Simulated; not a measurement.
# C₂H₆N₂: one molecule under many settings

Aim: run C₂H₆N₂ under a spread of inputs, and see what each costs and gives.

Program: an electronic-structure code, Gaussian basis. Level of theory: the settings change from run to run. These are calculated values, not measurements.

## (1) The molecule

The geometry comes from an earlier relaxation with PBE0-D4 in a triple-zeta def2 set; it is a stationary point, not always the lowest conformer.

SMILES `CC(=N)N`, 10 atoms, charge 0, spin multiplicity 1.

Atoms are counted from 1 here; the program's logs count them from 0.

Bond lengths: C1–C2 1.499 Å, C1–H5 1.087 Å, C1–H6 1.094 Å, C1–H7 1.093 Å, C2–N3 1.273 Å, C2–N4 1.377 Å, N3–H8 1.020 Å, N4–H9 1.006 Å, N4–H10 1.005 Å. Angles: C2–C1–H5 109.2°, C2–C1–H6 110.7°, C2–C1–H7 110.6°, H5–C1–H6 109.1°, H5–C1–H7 109.4°, H6–C1–H7 107.7°, C1–C2–N3 119.7°, C1–C2–N4 114.1°, N3–C2–N4 126.1°, C2–N3–H8 111.5°, C2–N4–H9 117.7°, C2–N4–H10 118.2°, H9–N4–H10 115.0°.

## (2) r2SCAN0/x2c-TZVPPall

Options: charge +1, multiplicity 2, atoms shaken by 0.08 Å.

Contents of in.yaml:

```yaml
crystal:
  periodic: [false, false, false]
  atoms:
    - {symbol: C, position_ang: [-0.689608, 0.255393, -0.975018]}
    - {symbol: C, position_ang: [0.068334, -0.344660, 0.036849]}
    - {symbol: N, position_ang: [-0.162540, -1.681700, 0.575427]}
    - {symbol: N, position_ang: [0.848269, 0.510303, 0.634641]}
    - {symbol: H, position_ang: [-1.419919, -0.456784, -1.422592]}
    - {symbol: H, position_ang: [-1.385970, 0.995139, -0.760425]}
    - {symbol: H, position_ang: [-0.127153, 0.587201, -1.629634]}
    - {symbol: H, position_ang: [0.252138, -1.851522, 1.392790]}
    - {symbol: H, position_ang: [1.321556, 0.294438, 1.465496]}
    - {symbol: H, position_ang: [0.963917, 1.573939, 0.599063]}
basis:
  gaussian: {orbitals: x2c-TZVPPall}
total_charge: 1
magnetization: {spin_polarized: true, initial_magnetization: 1}
hamiltonian: {xc: {name: r2SCAN0}}
output: {forces: true}
```

Command:

```bash
> dft run in.yaml --threads 2 --pin off --events-out ev --progress --plain --max-ram 4352MiB
```

Log (excerpt; [...] marks lines left out):

```text
Functional definition: r2SCAN0
  name "r2SCAN0"
  cite "Bursch, Neugebauer, Ehlert & Grimme, J. Chem. Phys. 156, 134105 (2022) doi:10.1063/5.0086040"
  cite "Furness, Kaplan, Ning, Perdew & Sun, J. Phys. Chem. Lett. 11, 8208 (2020) doi:10.1021/acs.jpclett.0c02405"
  cite "Furness, Kaplan, Ning, Perdew & Sun, J. Phys. Chem. Lett. 11, 9248 (2020) doi:10.1021/acs.jpclett.0c03077"
  parent r2scan
[...]
1024 factors; their error is unknown
[...]
mean field -5141.94932649 eV, -188.9631524099 hartree, gradient 4.0e-5 eV, S^2 0.774782; 2 other end points of the search recorded, 0 dependent functions left out
[...]
reference -5141.94933532 eV, -188.9631527345 hartree; 16, 15 occupied and 192, 193 virtual orbitals, 1024 factors
Total energy: -5141.94933532 eV, -188.9631527345 hartree
Relativity: scalar
Atom 0 at    -0.689608     0.255393    -0.975018 Å, force    -7.110990    -5.600787     1.902121 eV/Å
Atom 1 at     0.068334    -0.344660     0.036849 Å, force     0.072128    -0.581069     4.010818 eV/Å
Atom 2 at    -0.162540    -1.681700     0.575427 Å, force    -2.034041     3.363311    -6.146868 eV/Å
Atom 3 at     0.848269     0.510303     0.634641 Å, force     0.856258     1.676531     1.235474 eV/Å
Atom 4 at    -1.419919    -0.456784    -1.422592 Å, force     1.057546     0.072923     0.016645 eV/Å
Atom 5 at    -1.385970     0.995139    -0.760425 Å, force    -0.710606     1.722843     1.535043 eV/Å
Atom 6 at    -0.127153     0.587201    -1.629634 Å, force     5.353104     3.221991    -6.586385 eV/Å
Atom 7 at     0.252138    -1.851522     1.392790 Å, force     2.585812    -0.510573     4.290825 eV/Å
Atom 8 at     1.321556     0.294438     1.465496 Å, force     0.869908    -1.298815     1.134437 eV/Å
Atom 9 at     0.963917     1.573939     0.599063 Å, force    -0.939120    -2.066353    -1.392110 eV/Å
Dipole moment:     0.407370     0.583471     0.410042 e Å
```

Run time: 18 s. Hardware: 2 threads of Arm Neoverse V1, shared host; peak memory 0.53 GiB.

Largest force 9.249 eV/Å, ⟨S²⟩ 0.775.

## (3) wPBEh/cc-pVTZ

Options: the search for lower states set to full.

Contents of in.yaml:

```yaml
crystal:
  periodic: [false, false, false]
  atoms:
    - {symbol: C, position_ang: [-0.719905, 0.217438, -0.992676]}
    - {symbol: C, position_ang: [0.049709, -0.342600, 0.164725]}
    - {symbol: N, position_ang: [-0.153914, -1.542761, 0.535634]}
    - {symbol: N, position_ang: [0.976116, 0.525593, 0.697892]}
    - {symbol: H, position_ang: [-1.388601, -0.546663, -1.380072]}
    - {symbol: H, position_ang: [-1.308859, 1.085867, -0.682702]}
    - {symbol: H, position_ang: [-0.040639, 0.541875, -1.785374]}
    - {symbol: H, position_ang: [0.437676, -1.794766, 1.327418]}
    - {symbol: H, position_ang: [1.371441, 0.295927, 1.593910]}
    - {symbol: H, position_ang: [0.860076, 1.508889, 0.524046]}
basis:
  gaussian: {orbitals: cc-pVTZ}
hamiltonian: {xc: {name: wPBEh}}
scf: {lower_state_search: full}
```

The command is unchanged.

Log (excerpt; [...] marks lines left out):

```text
Functional definition: wPBEh
  name "wPBEh"
  cite "Heyd, Scuseria & Ernzerhof, J. Chem. Phys. 118, 8207 (2003) doi:10.1063/1.1564060"
  cite "Krukau, Vydrov, Izmaylov & Scuseria, J. Chem. Phys. 125, 224106 (2006) doi:10.1063/1.2404663"
  cite "Heyd & Scuseria, J. Chem. Phys. 120, 7274 (2004) doi:10.1063/1.1668634"
  cite "Ernzerhof & Perdew, J. Chem. Phys. 109, 3313 (1998) doi:10.1063/1.476928"
  cite "Perdew, Burke & Ernzerhof, Phys. Rev. Lett. 77, 3865 (1996) doi:10.1103/PhysRevLett.77.3865"
  parent pbe
[...]
1062 factors; their error is unknown
99 factors; integrals over basis functions are off by at most 4.2e-7 eV
[...]
mean field -5148.11022696 eV, -189.1895613263 hartree, gradient 4.1e-5 eV, S^2 0.000000; 0 other end points of the search recorded, 0 dependent functions left out
reference -5148.11026129 eV, -189.1895625880 hartree; 16, 16 occupied and 188, 188 virtual orbitals, 1062 factors
Total energy: -5148.11026129 eV, -189.1895625880 hartree
```

Wall time 3.1 s (2 threads of Arm Neoverse V1, shared host).

## (4) B97/cc-pVTZ

This run has atoms shaken by 0.15 Å, the search for lower states set to light.

Contents of in.yaml:

```yaml
crystal:
  periodic: [false, false, false]
  atoms:
    - {symbol: C, position_ang: [-1.005801, 0.048172, -0.932127]}
    - {symbol: C, position_ang: [-0.127663, -0.556395, 0.068964]}
    - {symbol: N, position_ang: [-0.220073, -1.537908, 0.655888]}
    - {symbol: N, position_ang: [1.069112, 0.427610, 0.612370]}
    - {symbol: H, position_ang: [-1.467308, -0.364659, -1.468609]}
    - {symbol: H, position_ang: [-1.156419, 1.018532, -0.550615]}
    - {symbol: H, position_ang: [-0.177100, 0.714307, -1.797791]}
    - {symbol: H, position_ang: [0.412374, -1.686444, 1.459290]}
    - {symbol: H, position_ang: [1.607266, 0.325374, 1.614098]}
    - {symbol: H, position_ang: [0.590921, 1.306554, 0.381901]}
basis:
  gaussian: {orbitals: cc-pVTZ}
hamiltonian: {xc: {name: B97}}
scf: {lower_state_search: light}
output: {forces: true}
```

The command is unchanged.

Log (excerpt; [...] marks lines left out):

```text
Functional definition: B97
  name "B97"
  cite "Becke, J. Chem. Phys. 107, 8554 (1997) doi:10.1063/1.475007"
[...]
      + integral(e_c_pw_opposite_spin*poly(b97_u_opposite, cos0, cos1, cos2))
1038 factors; their error is unknown
[...]
mean field -5146.36830099 eV, -189.1255467275 hartree, gradient 2.9e-5 eV, S^2 0.000000; 0 other end points of the search recorded, 0 dependent functions left out
[...]
reference -5146.36832303 eV, -189.1255475374 hartree; 16, 16 occupied and 188, 188 virtual orbitals, 1038 factors
Total energy: -5146.36832303 eV, -189.1255475374 hartree
Atom 0 at    -1.005801     0.048172    -0.932127 Å, force    16.508694    13.167731     9.695131 eV/Å
Atom 1 at    -0.127663    -0.556395     0.068964 Å, force     4.489732     8.988372    -1.128404 eV/Å
Atom 2 at    -0.220073    -1.537908     0.655888 Å, force    -1.709131   -10.493166     5.175399 eV/Å
Atom 3 at     1.069112     0.427610     0.612370 Å, force    -1.010150    -0.205556    -0.661585 eV/Å
Atom 4 at    -1.467308    -0.364659    -1.468609 Å, force   -12.615762   -10.722386   -12.727136 eV/Å
Atom 5 at    -1.156419     1.018532    -0.550615 Å, force    -2.106702     0.937092     0.613658 eV/Å
Atom 6 at    -0.177100     0.714307    -1.797791 Å, force    -1.697629    -2.360026     1.978109 eV/Å
Atom 7 at     0.412374    -1.686444     1.459290 Å, force    -0.487013     0.060310    -0.886740 eV/Å
Atom 8 at     1.607266     0.325374     1.614098 Å, force    -2.723945     0.271745    -3.196466 eV/Å
Atom 9 at     0.590921     1.306554     0.381901 Å, force     1.351907     0.355882     1.138034 eV/Å
Dipole moment:    -0.040806     0.341774     0.109427 e Å
```

It took 8 s on 2 threads of Arm Neoverse V1, shared host.

Largest force 23.236 eV/Å, dipole 1.73 D.

## (5) BLYP/def2-mTZVPP

Options: finite nuclei, D4 dispersion.

Contents of in.yaml:

```yaml
crystal:
  periodic: [false, false, false]
  atoms:
    - {symbol: C, position_ang: [-0.719905, 0.217438, -0.992676]}
    - {symbol: C, position_ang: [0.049709, -0.342600, 0.164725]}
    - {symbol: N, position_ang: [-0.153914, -1.542761, 0.535634]}
    - {symbol: N, position_ang: [0.976116, 0.525593, 0.697892]}
    - {symbol: H, position_ang: [-1.388601, -0.546663, -1.380072]}
    - {symbol: H, position_ang: [-1.308859, 1.085867, -0.682702]}
    - {symbol: H, position_ang: [-0.040639, 0.541875, -1.785374]}
    - {symbol: H, position_ang: [0.437676, -1.794766, 1.327418]}
    - {symbol: H, position_ang: [1.371441, 0.295927, 1.593910]}
    - {symbol: H, position_ang: [0.860076, 1.508889, 0.524046]}
basis:
  gaussian: {orbitals: def2-mTZVPP, nuclear_model: gaussian}
hamiltonian: {xc: {name: BLYP}, dispersion: d4}
output: {forces: true}
```

Same command.

Log (excerpt; [...] marks lines left out):

```text
Functional definition: BLYP
  name "BLYP"
  cite "Becke, Phys. Rev. A 38, 3098 (1988) doi:10.1103/PhysRevA.38.3098"
  cite "Lee, Yang & Parr, Phys. Rev. B 37, 785 (1988) doi:10.1103/PhysRevB.37.785"
[...]
1024 factors; their error is unknown
[...]
mean field -5151.60959355 eV, -189.3181606765 hartree, gradient 1.4e-5 eV, S^2 0.000000; 0 other end points of the search recorded, 0 dependent functions left out
[...]
reference -5151.60987721 eV, -189.3181711008 hartree; 16, 16 occupied and 100, 100 virtual orbitals, 1024 factors
Total energy: -5151.95828307 eV, -189.3309747800 hartree
Atom 0 at    -0.719905     0.217438    -0.992676 Å, force    -0.138793     0.109099    -0.204089 eV/Å
Atom 1 at     0.049709    -0.342600     0.164725 Å, force    -0.143687     0.284881    -0.265247 eV/Å
Atom 2 at    -0.153914    -1.542761     0.535634 Å, force    -0.346734    -0.936054     0.061415 eV/Å
Atom 3 at     0.976116     0.525593     0.697892 Å, force     0.417179     0.177763    -0.007160 eV/Å
Atom 4 at    -1.388601    -0.546663    -1.380072 Å, force    -0.151609    -0.132972    -0.107378 eV/Å
Atom 5 at    -1.308859     1.085867    -0.682702 Å, force    -0.139502     0.184398     0.028837 eV/Å
Atom 6 at    -0.040639     0.541875    -1.785374 Å, force     0.114406     0.077698    -0.188572 eV/Å
Atom 7 at     0.437676    -1.794766     1.327418 Å, force     0.212094    -0.159093     0.324962 eV/Å
Atom 8 at     1.371441     0.295927     1.593910 Å, force     0.179941    -0.055870     0.392213 eV/Å
Atom 9 at     0.860076     1.508889     0.524046 Å, force    -0.003294     0.450150    -0.034981 eV/Å
Dipole moment:     0.239468     0.618828     0.181155 e Å
```

Wall time 1.6 s (2 threads of Arm Neoverse V1, shared host).

Largest force 1.000 eV/Å, dipole 3.30 D.

(Continued in part 2 of 2.)
